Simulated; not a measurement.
# SiH+ (triplet): correlated methods under varied settings, part 2 of 2

Gaussian basis; the settings change from run to run. The steps go on from the part before.

### Step 8. MRCISD+Q(10,7)/cc-pVDZ

File in.yaml:

```yaml
crystal:
  periodic: [false, false, false]
  atoms:
    - {symbol: Si, position_ang: [0.000000, 0.000000, 0.000000]}
    - {symbol: H, position_ang: [0.000000, 0.000000, 1.518600]}
basis:
  gaussian: {orbitals: cc-pVDZ, fitting: {mean_field: def2-universal-jkfit}}
total_charge: 1
magnetization: {spin_polarized: false, initial_magnetization: 2}
correlation: {method: fic_mrcisd_q, electrons: all, active_space: {window: {electrons: 10, orbitals: 7}, states: [{multiplicity: 3, weights: [0.5, 0.5, 0.5, 1]}, {multiplicity: 5, weights: [1]}]}}
scf: {lower_state_search: off}
```

Command:

```
> dft run in.yaml --threads 1 --pin off --events-out ev --progress --plain --max-ram 2393MiB
```

Log:

```text
Functional definition: HF
  name "HF"
  cite "Fock, Z. Phys. 61, 126 (1930) doi:10.1007/BF01340294"
  parent pbe
  exchange = exact_x
  correlation = 0
these checks for a lower state are left out or cut short: stability, starts, cluster_reference, orbital_swaps, neighbouring_geometries, increment
146 factors; integrals over basis functions are off by at most 4.0e-1 eV
mean field evaluation 1: about -7866.2298 eV, gradient 4.9e0 eV
mean field evaluation 2: about -7866.5392 eV, gradient 1.6e0 eV
mean field evaluation 4: about -7866.6251 eV, gradient 5.9e-1 eV
mean field evaluation 8: about -7866.6420 eV, gradient 9.4e-7 eV
mean field -7866.64196944 eV, -289.0937601756 hartree, gradient 9.4e-7 eV, S^2 2.000000; 0 other end points of the search recorded, 0 dependent functions left out
reference -7866.64196944 eV, -289.0937601756 hartree; 8, 6 occupied and 15, 17 virtual orbitals, 146 factors
state -7866.60789413 eV, -289.0925079309 hartree
state -7866.55193176 eV, -289.0904513517 hartree
state -7863.19135021 eV, -288.9669522578 hartree
state -7860.38836159 eV, -288.8639443258 hartree
contracted CI cycle   1: correlation 0.00000000 eV, 0.0000000000 hartree, residual 1.01e1 eV
contracted CI cycle   2: correlation -1.75807049 eV, -0.0646078987 hartree, residual 2.23e0 eV
contracted CI cycle   3: correlation -1.83195122 eV, -0.0673229656 hartree, residual 6.73e-1 eV
contracted CI cycle   4: correlation -1.83612117 eV, -0.0674762086 hartree, residual 2.07e-1 eV
contracted CI cycle   5: correlation -1.83646346 eV, -0.0674887875 hartree, residual 5.99e-2 eV
contracted CI cycle   6: correlation -1.83648816 eV, -0.0674896949 hartree, residual 1.39e-2 eV
contracted CI cycle   7: correlation -1.83648938 eV, -0.0674897401 hartree, residual 3.35e-3 eV
contracted CI cycle   8: correlation -1.83648946 eV, -0.0674897427 hartree, residual 1.02e-3 eV
state -7866.60789413 eV, -289.0925079309 hartree; corrected -7868.54975358 eV, -289.1638699497 hartree
contracted CI cycle   1: correlation 0.00000000 eV, 0.0000000000 hartree, residual 1.01e1 eV
contracted CI cycle   2: correlation -1.80695747 eV, -0.0664044623 hartree, residual 2.22e0 eV
contracted CI cycle   3: correlation -1.87915691 eV, -0.0690577428 hartree, residual 6.58e-1 eV
contracted CI cycle   4: correlation -1.88309586 eV, -0.0692024963 hartree, residual 1.97e-1 eV
contracted CI cycle   5: correlation -1.88340698 eV, -0.0692139298 hartree, residual 5.78e-2 eV
contracted CI cycle   6: correlation -1.88343026 eV, -0.0692147855 hartree, residual 1.37e-2 eV
contracted CI cycle   7: correlation -1.88343150 eV, -0.0692148311 hartree, residual 3.43e-3 eV
contracted CI cycle   8: correlation -1.88343158 eV, -0.0692148340 hartree, residual 1.10e-3 eV
state -7866.55193176 eV, -289.0904513517 hartree; corrected -7868.54831655 eV, -289.1638171396 hartree
contracted CI cycle   1: correlation 0.00000000 eV, 0.0000000000 hartree, residual 8.88e0 eV
contracted CI cycle   2: correlation -1.30277663 eV, -0.0478761580 hartree, residual 2.15e0 eV
contracted CI cycle   3: correlation -1.36384410 eV, -0.0501203461 hartree, residual 6.23e-1 eV
contracted CI cycle   4: correlation -1.36749734 eV, -0.0502546004 hartree, residual 1.79e-1 eV
contracted CI cycle   5: correlation -1.36774334 eV, -0.0502636407 hartree, residual 4.74e-2 eV
contracted CI cycle   6: correlation -1.36775826 eV, -0.0502641890 hartree, residual 1.20e-2 eV
contracted CI cycle   7: correlation -1.36775920 eV, -0.0502642235 hartree, residual 3.18e-3 eV
contracted CI cycle   8: correlation -1.36775928 eV, -0.0502642263 hartree, residual 1.04e-3 eV
state -7863.19135021 eV, -288.9669522578 hartree; corrected -7864.61609589 eV, -289.0193106958 hartree
contracted CI cycle   1: correlation 0.00000000 eV, 0.0000000000 hartree, residual 1.02e1 eV
contracted CI cycle   2: correlation -2.36735665 eV, -0.0869987522 hartree, residual 2.84e0 eV
contracted CI cycle   3: correlation -2.56195841 eV, -0.0941502352 hartree, residual 1.20e0 eV
contracted CI cycle   4: correlation -2.58887834 eV, -0.0951395242 hartree, residual 5.20e-1 eV
contracted CI cycle   5: correlation -2.59221213 eV, -0.0952620388 hartree, residual 1.87e-1 eV
contracted CI cycle   6: correlation -2.59255101 eV, -0.0952744925 hartree, residual 7.72e-2 eV
contracted CI cycle   7: correlation -2.59259903 eV, -0.0952762568 hartree, residual 2.50e-2 eV
contracted CI cycle   8: correlation -2.59260527 eV, -0.0952764863 hartree, residual 9.27e-3 eV
contracted CI cycle   9: correlation -2.59260589 eV, -0.0952765091 hartree, residual 3.24e-3 eV
contracted CI cycle  10: correlation -2.59260595 eV, -0.0952765114 hartree, residual 8.68e-4 eV
state -7860.38836159 eV, -288.8639443258 hartree; corrected -7863.49825806 eV, -288.9782309133 hartree
state -7861.36427571 eV, -288.8998085082 hartree
contracted CI cycle   1: correlation 0.00000000 eV, 0.0000000000 hartree, residual 7.50e0 eV
contracted CI cycle   2: correlation -0.78223242 eV, -0.0287465112 hartree, residual 2.60e0 eV
contracted CI cycle   3: correlation -0.82235266 eV, -0.0302209027 hartree, residual 6.45e-1 eV
contracted CI cycle   4: correlation -0.82508802 eV, -0.0303214253 hartree, residual 1.75e-1 eV
contracted CI cycle   5: correlation -0.82526455 eV, -0.0303279127 hartree, residual 4.98e-2 eV
contracted CI cycle   6: correlation -0.82527862 eV, -0.0303284297 hartree, residual 1.61e-2 eV
contracted CI cycle   7: correlation -0.82527966 eV, -0.0303284682 hartree, residual 3.84e-3 eV
contracted CI cycle   8: correlation -0.82527974 eV, -0.0303284711 hartree, residual 1.35e-3 eV
state -7861.36427571 eV, -288.8998085082 hartree; corrected -7862.21046691 eV, -288.9309054614 hartree
WARN: 3 active orbitals are nearly empty or full. The corrections depend on them more than the energy does, and are more stable in an active space without them
Total energy: -7864.73308800 eV, -289.0236100764 hartree
Checks for a lower state left out: stability, starts, cluster_reference, orbital_swaps, neighbouring_geometries, increment
```

Wall time 1.7 s (1 thread of Arm Neoverse V2, shared host).

From the report: 108 determinants; active occupations (of the averaged states) 2.00, 2.00, 2.00, 1.40, 1.15, 0.86, 0.59. The report marks this result as in doubt.

### Step 9. FCI/def2-TZVP

File in.yaml:

```yaml
crystal:
  periodic: [false, false, false]
  atoms:
    - {symbol: Si, position_ang: [0.000000, 0.000000, 0.000000]}
    - {symbol: H, position_ang: [0.000000, 0.000000, 1.518600]}
basis:
  gaussian: {orbitals: def2-TZVP}
total_charge: 1
magnetization: {spin_polarized: false, initial_magnetization: 2}
correlation: {method: fci, electrons: valence}
```

Same command.

Log:

```text
Functional definition: HF
  name "HF"
  cite "Fock, Z. Phys. 61, 126 (1930) doi:10.1007/BF01340294"
  parent pbe
  exchange = exact_x
  correlation = 0
474 factors; integrals over basis functions are off by at most 1.8e-7 eV
mean field evaluation 1: about -7866.2518 eV, gradient 6.4e0 eV
mean field evaluation 2: about -7866.2600 eV, gradient 6.4e0 eV
mean field evaluation 4: about -7866.6978 eV, gradient 1.2e0 eV
mean field evaluation 8: about -7866.7524 eV, gradient 5.5e-2 eV
mean field evaluation 16: about -7866.7525 eV, gradient 3.4e-6 eV
mean field evaluation 32: about -7866.7525 eV, gradient 3.4e-6 eV
mean field -7866.75245317 eV, -289.0978203776 hartree, gradient 3.4e-6 eV, S^2 2.000000; 2 other end points of the search recorded, 0 dependent functions left out
5 core orbitals not correlated: weight in the atoms' cores, before any rotation towards them, 1.000 or more for the frozen orbitals, at most 0.000 for the correlated occupied ones
reference -7866.75245317 eV, -289.0978203776 hartree; 3, 1 occupied and 35, 37 virtual orbitals, 474 factors
state -7868.66425345 eV, -289.1680777421 hartree
Total energy: -7868.66425345 eV, -289.1680777421 hartree
```

It took 0.99 s on 1 thread of Arm Neoverse V2, shared host.

From the report: 123,480 determinants, symmetry B1.

### Step 10. HF/cc-pVTZ

File in.yaml:

```yaml
crystal:
  periodic: [false, false, false]
  atoms:
    - {symbol: Si, position_ang: [0.000000, 0.000000, 0.000000]}
    - {symbol: H, position_ang: [0.000000, 0.000000, 1.518600]}
basis:
  gaussian: {orbitals: cc-pVTZ, point_charges: [{charge: -0.50, position_ang: [3.814, -0.847, 0.222]}]}
total_charge: 1
magnetization: {spin_polarized: true, initial_magnetization: 2}
hamiltonian: {xc: hf}
output: {forces: true, orbitals: {seedname: orbitals}}
```

Launched as before.

Log:

```text
Functional definition: HF
  name "HF"
  cite "Fock, Z. Phys. 61, 126 (1930) doi:10.1007/BF01340294"
  parent pbe
  exchange = exact_x
  correlation = 0
415 factors; their error is unknown
mean field evaluation 1: about -7868.1870 eV, gradient 6.2e0 eV
mean field evaluation 2: about -7868.5987 eV, gradient 2.3e0 eV
mean field evaluation 4: about -7868.7104 eV, gradient 3.5e-1 eV
mean field evaluation 8: about -7868.9162 eV, gradient 1.3e-1 eV
mean field evaluation 16: about -7868.9165 eV, gradient 6.9e-6 eV
mean field evaluation 32: about -7867.6511 eV, gradient 1.0e1 eV
mean field evaluation 64: about -7868.7149 eV, gradient 1.5e-1 eV
mean field -7868.91646249 eV, -289.1773462534 hartree, gradient 6.9e-6 eV, S^2 2.016176; 2 other end points of the search recorded, 0 dependent functions left out
the calculation of the forces begins
reference -7868.91646249 eV, -289.1773462534 hartree; 8, 6 occupied and 40, 42 virtual orbitals, 415 factors
Total energy: -7868.91646249 eV, -289.1773462534 hartree
Atom 0 at     0.000000     0.000000     0.000000 Å, force     0.516943    -0.114801     0.191108 eV/Å
Atom 1 at     0.000000     0.000000     1.518600 Å, force     0.005761    -0.001279    -0.162977 eV/Å
Dipole moment:     0.080412    -0.017858    -0.005246 e Å
```

It took 0.3 s on 1 thread of Arm Neoverse V2, shared host.

From the report: ⟨S²⟩ of the determinant 2.016 (pure triplet: 2.00).

### Step 11. All runs side by side

 † marks a result that the program doubts.

| level | correlated | functions | energy (eV) | time |
| --- | --- | --- | --- | --- |
| CISD/cc-pVQZ (relativity set) | outside noble gas | 89 | -7883.7184 | 2.8 s |
| BCCD(T) on ROHF/6-31++G** (beside a point charge) | outside noble gas | 29 | -7866.0421 | 0.54 s |
| CISDT/def2-SVPD | outside noble gas | 32 | -7865.8473 | 0.6 s |
| CASCI(14,8)/6-31G* (mean of several states, relativity set) |  | 21 | -7878.5032 | 0.12 s |
| CASSCF(2,4)/6-31G |  | 15 | -7865.8344 | 0.15 s |
| CCSD(T) on ROHF/6-31++G** | valence | 29 | -7867.8040 | 0.27 s |
| MRCISD+Q(10,7)/cc-pVDZ (mean of several states) † | all | 23 | -7864.7331 | 1.7 s |
| FCI/def2-TZVP | valence | 43 | -7868.6643 | 0.99 s |
| HF/cc-pVTZ (beside a point charge) |  | 48 | -7868.9165 | 0.3 s |

### Step 12. What came out

What follows sums up all 2 parts.

```
quantity                                                                value
    runs                                                                    9
quickest  CASCI(14,8)/6-31G* (mean of several states, relativity set), 0.12 s
 slowest                                 CISD/cc-pVQZ (relativity set), 2.8 s
```

Total energies in different bases, with other cores or another treatment of relativity can't be set against each other. CISD/cc-pVQZ (relativity set) took 23 times as long as CASCI(14,8)/6-31G* (mean of several states, relativity set); the jobs differ in more than the method.
